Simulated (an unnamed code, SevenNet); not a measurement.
How well does each level of theory give the c axis length of rutile GeO2?

Reference value: 2.862 Å (measured, room temperature, not corrected to a static lattice; as tabulated in Hiroi (2015), arXiv:1503.02262).

### Question
What do SevenNet-l3i5, LDA, PBE, r²SCAN+rVV10, HSE06 give, and how far is each from the reference?

### Answer

```
level (code)           value (Å)  difference (%)
---------------------  ---------  --------------
SevenNet-l3i5              2.908           +1.61
LDA (unnamed code)               2.865           +0.10
PBE (unnamed code)               2.905           +1.50
r²SCAN+rVV10 (unnamed code)      2.869           +0.24
HSE06 (unnamed code)             2.862            0.00
```

The reference is not for a static lattice or low temperature, so close values are not ranked against it.

The reference isn't brought to a static lattice, while the calculations are for one, so the differences are not the levels' errors alone.  Cutoffs and k meshes differ between the levels. The unnamed code's density-functional and Hartree–Fock values are scalar-relativistic unless marked +SOC, with PAW data made under PBE.

Machine-learned potentials (SevenNet-l3i5) are trained on DFT data: a solid inside that data is no test of them.

Differences are worked out from the printed values.

The unnamed code is a quantum-chemistry and plane-wave program.
